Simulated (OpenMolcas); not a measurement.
**Cl2 (chlorine) at HF/cc-pVTZ**

Wanted: an optimisation with harmonic vibrations of Cl2 (chlorine). 

The calculation is run with OpenMolcas 26.06.

4 further runs of the same task are left out: 4 that didn't finish.

## (1) The system as given

The species is Cl2 (2 atoms), meant as a singlet with charge 0. As SMILES, `ClCl`. The coordinates come from a PBE0-D4/def2-TZVP relaxation. The run starts from this shape.

Bond lengths: Cl1–Cl2 1.982 Å.

## (2) An optimisation with harmonic vibrations at HF/cc-pVTZ

The input, mol.input:

```
>>> EXPORT MOLCAS_PRINT=2

&GATEWAY
 BasLib = $CurrDir
 Coord
 2
 angstrom
 Cl       0.845690      -0.281600       0.433600
 Cl      -0.845690       0.281600      -0.433600
 Basis = cc-pVTZ
 Group = NoSym
>>> EXPORT MOLCAS_MAXITER=50
>>> Do While

&SEWARD

&SCF
 PrOrbitals = 0

&SLAPAF
>>> EndDo
>>> COPY $Project.Opt.xyz $CurrDir/final.xyz
>>> COPY $Project.slapaf.h5 $CurrDir/final.slapaf.h5

&MCKINLEY

&MCLR
 Thermochemistry
 2
 1.0
 298.15
 End of PT
```

The basis set cc-pVTZ is read from a file made from the Basis Set Exchange's data (not shown).

Launch:

```bash
$ export MOLCAS_MEM=1860
$ pymolcas mol.input > mol.log
```

Q: Predict the results. Wanted: total energy; dipole moment; HOMO energy; LUMO energy; HOMO–LUMO gap; harmonic wavenumber; zero-point energy.

Computed results:

At HF/cc-pVTZ:

| quantity | value |
| --- | --- |
| total energy | -918.99878 Eh |
| dipole moment | 0.00 D |
| HOMO energy | -12.04 eV |
| LUMO energy | 1.19 eV |
| HOMO–LUMO gap | 13.23 eV |
| harmonic wavenumber | 613 cm⁻¹ |
| zero-point energy | 3.7 kJ/mol |

What this shows: At the final geometry: Bond lengths: Cl1–Cl2 1.984 Å. The one mode is real, so the shape is a minimum at this level. Experiment gives 560 cm⁻¹ for the harmonic wavenumber (Huber and Herzberg, Constants of Diatomic Molecules), so the computed value is 54 cm⁻¹ (10 %) too high.

**Sources of the measured values.**

Huber and Herzberg, Constants of Diatomic Molecules quotes, for the gas: harmonic wavenumber 559.72 cm⁻¹.

The OpenMolcas run behind this (2 atoms in its input) took 17 s of wall time on one thread of Arm Neoverse V1. The host was shared with other jobs, which can slow a run.
